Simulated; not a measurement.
# AlH₄ (doublet): one geometry, many settings at distance Al1–H4 along a hydrogen transfer = 1.784 Å

What do other methods and options give for AlH₄ (doublet) at this geometry, and how long do they take?

The runs use an electronic-structure code, Gaussian basis; the settings change from run to run.

6 further runs of the same task are left out: 1 for a mislabelled method, 4 that didn't finish, 1 set aside as unsound or not needed.

## (1) The system

The geometry derives from fragments relaxed apart (PBE0/def2-TZVP) and kept rigid, so it is no stationary point. A hydrogen atom is moved between rigid fragments.

5 atoms, charge 0, spin multiplicity 2.

Atoms are counted from 1 here; the program's logs count them from 0.

Bond lengths: Al1–H2 1.586 Å, Al1–H3 1.586 Å, Al1–H4 1.784 Å. Angles: H2–Al1–H3 120.0°, H2–Al1–H4 120.0°, H3–Al1–H4 120.0°.

## (2) CCSD on ROHF/6-31G

Contents of in.yaml:

```yaml
crystal:
  periodic: [false, false, false]
  atoms:
    - {symbol: Al, position_ang: [-0.104721, 0.000000, 0.000000]}
    - {symbol: H, position_ang: [-0.897645, 1.373384, 0.000000]}
    - {symbol: H, position_ang: [-0.897644, -1.373384, 0.000000]}
    - {symbol: H, position_ang: [1.679279, 0.000000, 0.000000]}
    - {symbol: H, position_ang: [2.919279, 0.000000, 0.000000]}
basis:
  gaussian: {orbitals: 6-31G}
magnetization: {spin_polarized: false, initial_magnetization: 1}
correlation: {method: ccsd, electrons: valence, diis_vectors: 1}
```

Launch:

```
$ dft run in.yaml --threads 1 --pin off --events-out ev --progress --plain --max-ram 2393MiB
```

The program printed:

```text
Functional definition: HF
  name "HF"
  cite "Fock, Z. Phys. 61, 126 (1930) doi:10.1007/BF01340294"
  parent pbe
  exchange = exact_x
  correlation = 0
266 factors; integrals over basis functions are off by at most 6.1e-4 eV
mean field evaluation 1: about -6640.5746 eV, gradient 6.6e0 eV
mean field evaluation 2: about -6640.5778 eV, gradient 6.6e0 eV
mean field evaluation 4: about -6641.2686 eV, gradient 1.2e0 eV
mean field evaluation 8: about -6641.3379 eV, gradient 7.3e-4 eV
mean field evaluation 16: about -6641.3328 eV, gradient 1.7e-1 eV
mean field evaluation 32: about -6638.5857 eV, gradient 4.5e-2 eV
mean field -6641.33790305 eV, -244.0646662766 hartree, gradient 1.2e-6 eV, S^2 0.750000; 1 other end points of the search recorded, 0 dependent functions left out
determinant -6641.33790305 eV, -244.0646662766 hartree, with singles and doubles -6643.25469051 eV, -244.1351069167 hartree
determinant -6638.58236859 eV, -243.9634022530 hartree, with singles and doubles -6641.17921666 eV, -244.0588346592 hartree
5 core orbitals not correlated: weight in the atoms' cores, before any rotation towards them, 1.000 or more for the frozen orbitals, at most 0.000 for the correlated occupied ones
reference -6641.33790305 eV, -244.0646662766 hartree; 4, 3 occupied and 12, 13 virtual orbitals, 266 factors
second order -1.24610090 eV of doubles, -0.06510225 eV of singles
cycle   1  -1.91704778 eV  change   -2.6e-4 eV  update   5.1e-4
cycle   2  -1.91728929 eV  change   -2.4e-4 eV  update   3.1e-4
cycle   3  -1.91735607 eV  change   -6.7e-5 eV  update   1.2e-4
cycle   4  -1.91738482 eV  change   -2.9e-5 eV  update   6.7e-5
cycle   5  -1.91742913 eV  change   -4.4e-5 eV  update   4.0e-5
cycle   6  -1.91746091 eV  change   -3.2e-5 eV  update   2.0e-5
cycle   7  -1.91747660 eV  change   -1.6e-5 eV  update   9.9e-6
cycle   8  -1.91748331 eV  change   -6.7e-6 eV  update   5.4e-6
cycle   9  -1.91748728 eV  change   -4.0e-6 eV  update   3.2e-6
cycle  10  -1.91748957 eV  change   -2.3e-6 eV  update   1.9e-6
Total energy: -6643.25539262 eV, -244.1351327187 hartree
```

It took 0.57 s on 1 thread of AMD EPYC 7R43, shared host.

From the report: correlation -1.9175 eV; T1 0.033; largest double amplitude 0.06.

## (3) HF/6-31G

Edit in.yaml of step 2 so:

```diff
@@ -11,2 +11,4 @@
 magnetization: {spin_polarized: false, initial_magnetization: 1}
-correlation: {method: ccsd, electrons: valence, diis_vectors: 1}
+hamiltonian: {xc: hf}
+accuracy: high
+output: {orbitals: {seedname: orbitals}}
```

Same command.

The program printed:

```text
Functional definition: HF
  name "HF"
  cite "Fock, Z. Phys. 61, 126 (1930) doi:10.1007/BF01340294"
  parent pbe
  exchange = exact_x
  correlation = 0
467 factors; integrals over basis functions are off by at most 5.0e-9 eV
mean field evaluation 1: about -6640.5741 eV, gradient 6.6e0 eV
mean field evaluation 2: about -6640.5778 eV, gradient 6.6e0 eV
mean field evaluation 4: about -6641.2688 eV, gradient 1.2e0 eV
mean field evaluation 8: about -6641.3380 eV, gradient 7.3e-4 eV
mean field -6641.33800807 eV, -244.0646701361 hartree, gradient 2.1e-8 eV, S^2 0.750000; 0 other end points of the search recorded, 0 dependent functions left out
reference -6641.33800807 eV, -244.0646701361 hartree; 9, 8 occupied and 12, 13 virtual orbitals, 467 factors
Total energy: -6641.33800807 eV, -244.0646701361 hartree
```

Run time: 0.39 s. Hardware: 1 thread of AMD EPYC 7R43, shared host.

## (4) MRCISD+Q(7,5)/def2-mTZVP

Edit in.yaml of step 3 so:

```diff
@@ -9,6 +9,4 @@
 basis:
-  gaussian: {orbitals: 6-31G}
+  gaussian: {orbitals: def2-mTZVP, fitting: {mean_field: def2-universal-jkfit}}
 magnetization: {spin_polarized: false, initial_magnetization: 1}
-hamiltonian: {xc: hf}
-accuracy: high
-output: {orbitals: {seedname: orbitals}}
+correlation: {method: fic_mrcisd_q, electrons: valence, active_space: {window: {electrons: 7, orbitals: 5}, states: [{multiplicity: 2, weights: [1, 1]}, {multiplicity: 4, weights: [1]}], root: 1}}
```

The command is unchanged.

The program printed:

```text
Functional definition: HF
  name "HF"
  cite "Fock, Z. Phys. 61, 126 (1930) doi:10.1007/BF01340294"
  parent pbe
  exchange = exact_x
  correlation = 0
200 factors; integrals over basis functions are off by at most 9.3e-1 eV
mean field evaluation 1: about -6641.5601 eV, gradient 8.4e0 eV
mean field evaluation 2: about -6642.2555 eV, gradient 2.9e0 eV
mean field evaluation 4: about -6642.4512 eV, gradient 7.7e-1 eV
mean field evaluation 8: about -6642.4740 eV, gradient 2.8e-6 eV
mean field -6642.47404577 eV, -244.1064187514 hartree, gradient 2.8e-6 eV, S^2 0.750000; 0 other end points of the search recorded, 0 dependent functions left out
reference -6642.47404577 eV, -244.1064187514 hartree; 9, 8 occupied and 25, 26 virtual orbitals, 200 factors
state -6642.46443401 eV, -244.1060655256 hartree
state -6639.91959902 eV, -244.0125445647 hartree
contracted CI cycle   1: correlation 0.00000000 eV, 0.0000000000 hartree, residual 1.01e1 eV
contracted CI cycle   2: correlation -2.00201905 eV, -0.0735728432 hartree, residual 2.66e0 eV
contracted CI cycle   3: correlation -2.14216315 eV, -0.0787230437 hartree, residual 7.18e-1 eV
contracted CI cycle   4: correlation -2.15170795 eV, -0.0790738086 hartree, residual 2.05e-1 eV
contracted CI cycle   5: correlation -2.15239221 eV, -0.0790989547 hartree, residual 4.98e-2 eV
contracted CI cycle   6: correlation -2.15243701 eV, -0.0791006011 hartree, residual 1.56e-2 eV
contracted CI cycle   7: correlation -2.15244092 eV, -0.0791007447 hartree, residual 4.24e-3 eV
contracted CI cycle   8: correlation -2.15244127 eV, -0.0791007578 hartree, residual 1.42e-3 eV
contracted CI cycle   9: correlation -2.15244131 eV, -0.0791007590 hartree, residual 4.09e-4 eV
state -6642.46443401 eV, -244.1060655256 hartree; corrected -6644.75782885 eV, -244.1903462316 hartree
contracted CI cycle   1: correlation 0.00000000 eV, 0.0000000000 hartree, residual 1.00e1 eV
contracted CI cycle   2: correlation -2.27591385 eV, -0.0836382913 hartree, residual 2.69e0 eV
contracted CI cycle   3: correlation -2.43522726 eV, -0.0894929513 hartree, residual 7.41e-1 eV
contracted CI cycle   4: correlation -2.44601901 eV, -0.0898895405 hartree, residual 2.14e-1 eV
contracted CI cycle   5: correlation -2.44682780 eV, -0.0899192633 hartree, residual 5.89e-2 eV
contracted CI cycle   6: correlation -2.44688744 eV, -0.0899214550 hartree, residual 1.78e-2 eV
contracted CI cycle   7: correlation -2.44689250 eV, -0.0899216408 hartree, residual 4.75e-3 eV
contracted CI cycle   8: correlation -2.44689288 eV, -0.0899216547 hartree, residual 1.35e-3 eV
contracted CI cycle   9: correlation -2.44689291 eV, -0.0899216559 hartree, residual 4.31e-4 eV
state -6639.91959902 eV, -244.0125445647 hartree; corrected -6642.58213967 eV, -244.1103911288 hartree
state -6636.82951353 eV, -243.8989860177 hartree
contracted CI cycle   1: correlation 0.00000000 eV, 0.0000000000 hartree, residual 1.00e1 eV
contracted CI cycle   2: correlation -2.65680072 eV, -0.0976356257 hartree, residual 2.69e0 eV
contracted CI cycle   3: correlation -2.83898829 eV, -0.1043308954 hartree, residual 7.84e-1 eV
contracted CI cycle   4: correlation -2.85368279 eV, -0.1048709082 hartree, residual 2.48e-1 eV
contracted CI cycle   5: correlation -2.85498487 eV, -0.1049187587 hartree, residual 7.51e-2 eV
contracted CI cycle   6: correlation -2.85511353 eV, -0.1049234870 hartree, residual 2.67e-2 eV
contracted CI cycle   7: correlation -2.85512836 eV, -0.1049240319 hartree, residual 8.20e-3 eV
contracted CI cycle   8: correlation -2.85512964 eV, -0.1049240792 hartree, residual 2.29e-3 eV
contracted CI cycle   9: correlation -2.85512973 eV, -0.1049240824 hartree, residual 5.67e-4 eV
contracted CI cycle  10: correlation -2.85512974 eV, -0.1049240826 hartree, residual 1.53e-4 eV
state -6636.82951353 eV, -243.8989860177 hartree; corrected -6640.06575224 eV, -244.0179155965 hartree
Total energy: -6642.58213967 eV, -244.1103911288 hartree
```

It took 0.85 s on 1 thread of AMD EPYC 7R43, shared host.

From the report: 15 determinants; active occupations (of the averaged states) 2.00, 1.94, 1.67, 0.73, 0.67.

## (5) MP2 on ROHF/cc-pVDZ

Contents of in.yaml:

```yaml
crystal:
  periodic: [false, false, false]
  atoms:
    - {symbol: Al, position_ang: [-0.104721, 0.000000, 0.000000]}
    - {symbol: H, position_ang: [-0.897645, 1.373384, 0.000000]}
    - {symbol: H, position_ang: [-0.897644, -1.373384, 0.000000]}
    - {symbol: H, position_ang: [1.679279, 0.000000, 0.000000]}
    - {symbol: H, position_ang: [2.919279, 0.000000, 0.000000]}
basis:
  gaussian: {orbitals: cc-pVDZ, point_charges: [{charge: -1.00, position_ang: [6.530, 0.196, 0.756]}]}
magnetization: {spin_polarized: false, initial_magnetization: 1}
hamiltonian: {pseudopotentials: {relativity: none}}
correlation: {method: mp2, electrons: outside_noble_gas}
accuracy: high
```

Launched as before.

The program printed:

```text
Functional definition: HF
  name "HF"
  cite "Fock, Z. Phys. 61, 126 (1930) doi:10.1007/BF01340294"
  parent pbe
  exchange = exact_x
  correlation = 0
776 factors; integrals over basis functions are off by at most 3.4e-9 eV
mean field evaluation 1: about -6641.4728 eV, gradient 7.8e0 eV
mean field evaluation 2: about -6641.4890 eV, gradient 7.8e0 eV
mean field evaluation 4: about -6642.2955 eV, gradient 1.3e0 eV
mean field evaluation 8: about -6642.3801 eV, gradient 2.0e-1 eV
mean field -6642.38100006 eV, -244.1029993847 hartree, gradient 2.8e-8 eV, S^2 0.750000; 0 other end points of the search recorded, 0 dependent functions left out
mean field evaluation 16: about -6641.5299 eV, gradient 7.0e0 eV
5 core orbitals not correlated: weight in the atoms' cores, before any rotation towards them, 1.000 or more for the frozen orbitals, at most 0.000 for the correlated occupied ones
reference -6642.38100006 eV, -244.1029993847 hartree; 4, 3 occupied and 29, 30 virtual orbitals, 776 factors
second order -2.31940103 eV of doubles, -0.07047287 eV of singles
Total energy: -6644.77087397 eV, -244.1908256308 hartree
```

Wall time 0.63 s (1 thread of AMD EPYC 7R43, shared host).

## (6) CCSDT on ROHF/6-31G

Edit in.yaml of step 5 so:

```diff
@@ -9,6 +9,5 @@
 basis:
-  gaussian: {orbitals: cc-pVDZ, point_charges: [{charge: -1.00, position_ang: [6.530, 0.196, 0.756]}]}
+  gaussian: {orbitals: 6-31G}
 magnetization: {spin_polarized: false, initial_magnetization: 1}
-hamiltonian: {pseudopotentials: {relativity: none}}
-correlation: {method: mp2, electrons: outside_noble_gas}
-accuracy: high
+correlation: {method: ccsdt, electrons: valence}
+output: {forces: true}
```

Same command.

The program printed:

```text
Functional definition: HF
  name "HF"
  cite "Fock, Z. Phys. 61, 126 (1930) doi:10.1007/BF01340294"
  parent pbe
  exchange = exact_x
  correlation = 0
450 factors; integrals over basis functions are off by at most 7.7e-8 eV
mean field evaluation 1: about -6640.5744 eV, gradient 6.6e0 eV
mean field evaluation 2: about -6640.5778 eV, gradient 6.6e0 eV
mean field evaluation 4: about -6641.2687 eV, gradient 1.2e0 eV
mean field evaluation 8: about -6641.3380 eV, gradient 7.3e-4 eV
mean field evaluation 16: about -6641.3326 eV, gradient 1.7e-1 eV
mean field evaluation 32: about -6638.5825 eV, gradient 1.2e-2 eV
mean field -6641.33800807 eV, -244.0646701359 hartree, gradient 1.2e-6 eV, S^2 0.750000; 1 other end points of the search recorded, 0 dependent functions left out
determinant -6641.33800807 eV, -244.0646701359 hartree, with singles and doubles -6643.25479514 eV, -244.1351107614 hartree
determinant -6638.58245398 eV, -243.9634053910 hartree, with singles and doubles -6641.17929956 eV, -244.0588377059 hartree
5 core orbitals not correlated: weight in the atoms' cores, before any rotation towards them, 1.000 or more for the frozen orbitals, at most 0.000 for the correlated occupied ones
reference -6641.33800807 eV, -244.0646701359 hartree; 4, 3 occupied and 12, 13 virtual orbitals, 450 factors
second order -1.24611867 eV of doubles, -0.06510135 eV of singles
cycle   1  -1.67630795 eV  change   -3.6e-1 eV  update   6.0e-2
cycle   2  -1.91663938 eV  change   -2.4e-1 eV  update   3.1e-2
cycle   3  -1.94156410 eV  change   -2.5e-2 eV  update   1.2e-2
cycle   4  -1.95034494 eV  change   -8.8e-3 eV  update   5.6e-3
cycle   5  -1.95183648 eV  change   -1.5e-3 eV  update   2.4e-3
cycle   6  -1.95189964 eV  change   -6.3e-5 eV  update   8.2e-4
cycle   7  -1.95240912 eV  change   -5.1e-4 eV  update   2.7e-4
cycle   8  -1.95238148 eV  change    2.8e-5 eV  update   1.2e-4
cycle   9  -1.95231960 eV  change    6.2e-5 eV  update   4.6e-5
cycle  10  -1.95235262 eV  change   -3.3e-5 eV  update   1.8e-5
cycle  11  -1.95235430 eV  change   -1.7e-6 eV  update   8.1e-6
cycle  12  -1.95235721 eV  change   -2.9e-6 eV  update   4.0e-6
cycle  13  -1.95235292 eV  change    4.3e-6 eV  update   1.7e-6
cycle  14  -1.95235205 eV  change    8.8e-7 eV  update   6.3e-7
cycle  15  -1.95235249 eV  change   -4.4e-7 eV  update   2.8e-7
the calculation of the forces begins
Total energy: -6643.29036056 eV, -244.1364177666 hartree
Atom 0 at    -0.104721     0.000000     0.000000 Å, force     0.734473     0.000000    -0.000000 eV/Å
Atom 1 at    -0.897645     1.373384     0.000000 Å, force    -0.279753     0.498267     0.000000 eV/Å
Atom 2 at    -0.897644    -1.373384     0.000000 Å, force    -0.279753    -0.498267     0.000000 eV/Å
Atom 3 at     1.679279     0.000000     0.000000 Å, force     0.127788     0.000000     0.000000 eV/Å
Atom 4 at     2.919279     0.000000     0.000000 Å, force    -0.302755    -0.000000    -0.000000 eV/Å
Dipole moment:    -0.127728    -0.000000    -0.000000 e Å
```

Run time: 2.6 s. Hardware: 1 thread of AMD EPYC 7R43, shared host.

From the report: correlation -1.9524 eV; T1 0.034; largest double amplitude 0.06.

[end of part 1 of 2]
